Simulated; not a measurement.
# CH₂+ (doublet): correlated methods under varied settings at distance C1–H2 = 3.796 Å

What do other methods and options give for CH₂+ (doublet) at this geometry, and how long do they take?

Program: an electronic-structure code, Gaussian basis. Level of theory: the settings change from run to run. These are calculated values, not measurements.

19 further runs of the same task are left out: 14 that didn't finish, 5 set aside as unsound or not needed.

### 1 What is computed

The geometry derives from a PBE0/def2-TZVP stationary point (not a proven minimum). One bond is set to the value named and the two fragments are kept rigid.

3 atoms, charge 1, spin multiplicity 2.

Atoms are counted from 1 here; the program's logs count them from 0.

Bond lengths: C1–H3 1.094 Å.

Coordinates:

```csv
atom,x (Å),y (Å),z (Å)
C1,0.0000,0.0000,-0.9008
H2,0.0000,0.0000,2.8952
H3,0.0000,0.0000,-1.9944
```

### 2 BCCD(T) on ROHF/aug-cc-pVDZ

The input, in.yaml:

```yaml
crystal:
  periodic: [false, false, false]
  atoms:
    - {symbol: C, position_ang: [0.000000, 0.000000, -0.900821]}
    - {symbol: H, position_ang: [0.000000, 0.000000, 2.895179]}
    - {symbol: H, position_ang: [0.000000, 0.000000, -1.994358]}
basis:
  gaussian: {orbitals: aug-cc-pVDZ}
total_charge: 1
magnetization: {spin_polarized: false, initial_magnetization: 1}
hamiltonian: {pseudopotentials: {relativity: none}}
correlation: {method: bccd_t, electrons: all}
accuracy: high
```

Command:

```
dft run in.yaml --threads 1 --pin off --events-out ev --progress --plain --max-ram 2393MiB
```

Output, shortened:

```text
Functional definition: HF
  name "HF"
  cite "Fock, Z. Phys. 61, 126 (1930) doi:10.1007/BF01340294"
  parent pbe
[...]
695 factors; integrals over basis functions are off by at most 3.2e-9 eV
[...]
mean field -1044.93156058 eV, -38.4005265713 hartree, gradient 9.3e-8 eV, S^2 0.750000; 5 other end points of the search recorded, 0 dependent functions left out
[...]
determinant -1044.93156058 eV, -38.4005265713 hartree, with singles and doubles -1047.72839407 eV, -38.5033083064 hartree
determinant -1042.04034384 eV, -38.2942763160 hartree, with singles and doubles -1044.97212517 eV, -38.4020172924 hartree
determinant -1044.91124840 eV, -38.3997801124 hartree, with singles and doubles -1047.70545999 eV, -38.5024654944 hartree
determinant -1044.91124840 eV, -38.3997801124 hartree, with singles and doubles -1047.69852137 eV, -38.5022105046 hartree
determinant -1044.93156058 eV, -38.4005265713 hartree, with singles and doubles -1047.69757493 eV, -38.5021757236 hartree
unrestricted determinant -1045.20097009 eV, -38.4104271882 hartree, S^2 1.2665
reference -1044.93156058 eV, -38.4005265713 hartree; 4, 3 occupied and 37, 38 virtual orbitals, 695 factors
second order -1.92950624 eV of doubles, -0.00000662 eV of singles
cycle   1  -2.76656514 eV  change   -5.5e-4 eV  update   9.6e-4
[...]
cycle  18  -2.76630581 eV  change  -1.9e-10 eV  update  4.1e-10
perturbative correction -0.04173696 eV, -0.0015338048 hartree
Total energy: -1047.73960334 eV, -38.5037202394 hartree
```

Wall time 3.6 s (1 thread of Intel Xeon at 2.60GHz, shared host).

From the report: correlation -2.8080 eV; largest double amplitude 0.09.

### 3 CISDT/6-31++G**

The input, in.yaml:

```yaml
crystal:
  periodic: [false, false, false]
  atoms:
    - {symbol: C, position_ang: [0.000000, 0.000000, -0.900821]}
    - {symbol: H, position_ang: [0.000000, 0.000000, 2.895179]}
    - {symbol: H, position_ang: [0.000000, 0.000000, -1.994358]}
basis:
  gaussian: {orbitals: "6-31++G**", point_charges: [{charge: 1.00, position_ang: [3.613, 0.326, -0.500]}]}
total_charge: 1
magnetization: {spin_polarized: false, initial_magnetization: 1}
correlation: {active_space: {ras: {orbitals: [2, 1, 27], electrons: 5, max_holes: 3, max_particles: 3}, fixed_orbitals: true}}
```

The command is unchanged.

Output:

```text
Functional definition: HF
  name "HF"
  cite "Fock, Z. Phys. 61, 126 (1930) doi:10.1007/BF01340294"
  parent pbe
  exchange = exact_x
  correlation = 0
281 factors; integrals over basis functions are off by at most 1.1e-3 eV
mean field evaluation 1: about -1038.1733 eV, gradient 1.7e1 eV
mean field evaluation 2: about -1038.1753 eV, gradient 1.7e1 eV
mean field evaluation 4: about -1040.6131 eV, gradient 1.0e1 eV
mean field evaluation 8: about -1040.8151 eV, gradient 7.0e0 eV
mean field evaluation 16: about -1040.9926 eV, gradient 1.7e-6 eV
mean field -1040.99258422 eV, -38.2557718601 hartree, gradient 1.8e-6 eV, S^2 0.750000; 2 other end points of the search recorded, 0 dependent functions left out
reference -1040.99258422 eV, -38.2557718601 hartree; 4, 3 occupied and 27, 28 virtual orbitals, 281 factors
state -1043.71490729 eV, -38.3558153874 hartree
Total energy: -1043.71490729 eV, -38.3558153874 hartree
```

It took 1.5 s on 1 thread of Intel Xeon at 2.60GHz, shared host.

From the report: 123,420 determinants.

### 4 CCSD(T) on UHF/aug-cc-pVDZ

The input, in.yaml:

```yaml
crystal:
  periodic: [false, false, false]
  atoms:
    - {symbol: C, position_ang: [0.000000, 0.000000, -0.900821]}
    - {symbol: H, position_ang: [0.000000, 0.000000, 2.895179]}
    - {symbol: H, position_ang: [0.000000, 0.000000, -1.994358]}
basis:
  gaussian: {orbitals: aug-cc-pVDZ}
total_charge: 1
magnetization: {spin_polarized: true, initial_magnetization: 1}
hamiltonian: {pseudopotentials: {relativity: none}}
correlation: {method: ccsd_t, electrons: valence}
```

The command is unchanged.

Output, shortened:

```text
Functional definition: HF
  name "HF"
  cite "Fock, Z. Phys. 61, 126 (1930) doi:10.1007/BF01340294"
  parent pbe
[...]
408 factors; integrals over basis functions are off by at most 5.8e-4 eV
[...]
mean field -1045.20097015 eV, -38.4104271904 hartree, gradient 9.7e-7 eV, S^2 1.266471; 14 other end points of the search recorded, 0 dependent functions left out
determinant -1045.20097015 eV, -38.4104271904 hartree, with singles and doubles -1047.55323302 eV, -38.4968712564 hartree
determinant -1044.81234747 eV, -38.3961455702 hartree, with singles and doubles -1046.54466300 eV, -38.4598069919 hartree
determinant -1043.58637443 eV, -38.3510918922 hartree, with singles and doubles -1045.97577706 eV, -38.4389008191 hartree
determinant -1043.57510414 eV, -38.3506777164 hartree, with singles and doubles -1045.96784448 eV, -38.4386093021 hartree
[...]
determinant -1042.14124232 eV, -38.2979842666 hartree, with singles and doubles -1045.07480182 eV, -38.4057905899 hartree
determinant -1045.20097015 eV, -38.4104271904 hartree, with singles and doubles -1047.65479515 eV, -38.5006035957 hartree
determinant -1042.13909938 eV, -38.2979055151 hartree, with singles and doubles -1046.50076348 eV, -38.4581937143 hartree
determinant -1044.93156867 eV, -38.4005268687 hartree, with singles and doubles -1047.65749556 eV, -38.5007028340 hartree
1 core orbitals not correlated: weight in the atoms' cores, before any rotation towards them, 1.000 or more for the frozen orbitals, at most 0.000 for the correlated occupied ones
reference -1045.20097015 eV, -38.4104271904 hartree; 3, 2 occupied and 37, 38 virtual orbitals, 408 factors
second order -1.51220190 eV of doubles, -0.00000000 eV of singles
cycle   1  -2.45382434 eV  change    6.6e-7 eV  update   4.4e-6
[...]
cycle   6  -2.45384026 eV  change   -2.2e-6 eV  update   9.7e-7
perturbative correction -0.04063626 eV, -0.0014933551 hartree
Total energy: -1047.69544667 eV, -38.5020975115 hartree
```

Wall time 5.5 s (1 thread of Intel Xeon at 2.60GHz, shared host).

From the report: ⟨S²⟩ of the determinant 1.266 (pure doublet: 0.75); correlation -2.4945 eV; T1 0.152; largest double amplitude 0.13. The determinant is far from a pure spin state, so its energy mixes those of several spin states (harmless only where they are near-degenerate, as at dissociation).

### 5 BCCD(T) on UHF/6-31++G**

The input, in.yaml:

```yaml
crystal:
  periodic: [false, false, false]
  atoms:
    - {symbol: C, position_ang: [0.000000, 0.000000, -0.900821]}
    - {symbol: H, position_ang: [0.000000, 0.000000, 2.895179]}
    - {symbol: H, position_ang: [0.000000, 0.000000, -1.994358]}
basis:
  gaussian: {orbitals: "6-31++G**"}
total_charge: 1
magnetization: {spin_polarized: true, initial_magnetization: 1}
correlation: {method: bccd_t, electrons: all}
output: {forces: true}
```

The command is unchanged.

Output, shortened:

```text
Functional definition: HF
  name "HF"
  cite "Fock, Z. Phys. 61, 126 (1930) doi:10.1007/BF01340294"
  parent pbe
[...]
281 factors; integrals over basis functions are off by at most 1.1e-3 eV
[...]
mean field -1045.11172588 eV, -38.4071475238 hartree, gradient 9.2e-6 eV, S^2 1.263708; 17 other end points of the search recorded, 0 dependent functions left out
determinant -1045.11172588 eV, -38.4071475238 hartree, with singles and doubles -1047.59790459 eV, -38.4985129062 hartree
determinant -1044.73949210 eV, -38.3934681846 hartree, with singles and doubles -1046.58589840 eV, -38.4613223648 hartree
determinant -1043.47996037 eV, -38.3471812474 hartree, with singles and doubles -1046.01018298 eV, -38.4401652132 hartree
determinant -1043.46882751 eV, -38.3467721223 hartree, with singles and doubles -1046.00758430 eV, -38.4400697135 hartree
[...]
determinant -1045.11172588 eV, -38.4071475238 hartree, with singles and doubles -1047.68804636 eV, -38.5018255552 hartree
determinant -1042.03923457 eV, -38.2942355510 hartree, with singles and doubles -1046.54576194 eV, -38.4598473772 hartree
reference -1045.11172588 eV, -38.4071475238 hartree; 4, 3 occupied and 27, 28 virtual orbitals, 281 factors
second order -1.68412619 eV of doubles, -0.00000000 eV of singles
cycle   1  -2.77590003 eV  change   -2.0e-1 eV  update   4.7e-2
[...]
cycle  19  -2.57841251 eV  change   -9.0e-8 eV  update   1.5e-6
perturbative correction -0.04467872 eV, -0.0016419125 hartree
[...]
Total energy: -1047.73481710 eV, -38.5035443484 hartree
Atom 0 at     0.000000     0.000000    -0.900821 Å, force    -0.000000     0.000000     0.967021 eV/Å
Atom 1 at     0.000000     0.000000     2.895179 Å, force    -0.000000    -0.000000    -0.001587 eV/Å
Atom 2 at     0.000000     0.000000    -1.994358 Å, force     0.000000     0.000000    -0.965433 eV/Å
Dipole moment:     0.000000     0.000000    -0.748087 e Å
```

It took 4.8 s on 1 thread of Intel Xeon at 2.60GHz, shared host.

From the report: ⟨S²⟩ of the determinant 1.264 (pure doublet: 0.75); correlation -2.6231 eV; largest double amplitude 0.11. The determinant is far from a pure spin state, so its energy mixes those of several spin states (harmless only where they are near-degenerate, as at dissociation).

### 6 CISD/x2c-TZVPPall

The input, in.yaml:

```yaml
crystal:
  periodic: [false, false, false]
  atoms:
    - {symbol: C, position_ang: [0.000000, 0.000000, -0.900821]}
    - {symbol: H, position_ang: [0.000000, 0.000000, 2.895179]}
    - {symbol: H, position_ang: [0.000000, 0.000000, -1.994358]}
basis:
  gaussian: {orbitals: x2c-TZVPPall}
total_charge: 1
magnetization: {spin_polarized: false, initial_magnetization: 1}
correlation: {active_space: {ras: {orbitals: [2, 1, 55], electrons: 5, max_holes: 2, max_particles: 2}, fixed_orbitals: true}}
accuracy: high
```

The command is unchanged.

Output:

```text
Functional definition: HF
  name "HF"
  cite "Fock, Z. Phys. 61, 126 (1930) doi:10.1007/BF01340294"
  parent pbe
  exchange = exact_x
  correlation = 0
747 factors; integrals over basis functions are off by at most 2.8e-8 eV
mean field evaluation 1: about -1041.6013 eV, gradient 1.6e1 eV
mean field evaluation 2: about -1041.6016 eV, gradient 1.6e1 eV
mean field evaluation 4: about -1045.1264 eV, gradient 1.1e1 eV
mean field evaluation 8: about -1045.5317 eV, gradient 2.1e0 eV
mean field evaluation 16: about -1045.5464 eV, gradient 2.9e-6 eV
mean field evaluation 32: about -1042.6357 eV, gradient 2.4e-8 eV
mean field -1045.54641896 eV, -38.4231222001 hartree, gradient 4.2e-8 eV, S^2 0.750000; 4 other end points of the search recorded, 0 dependent functions left out
reference -1045.54641896 eV, -38.4231222001 hartree; 4, 3 occupied and 55, 56 virtual orbitals, 747 factors
state -1048.53655543 eV, -38.5330076883 hartree
Total energy: -1048.53655543 eV, -38.5330076883 hartree
Relativity: scalar
```

Wall time 1.5 s (1 thread of Intel Xeon at 2.60GHz, shared host).

From the report: 10,400 determinants.

[end of part 1 of 2]
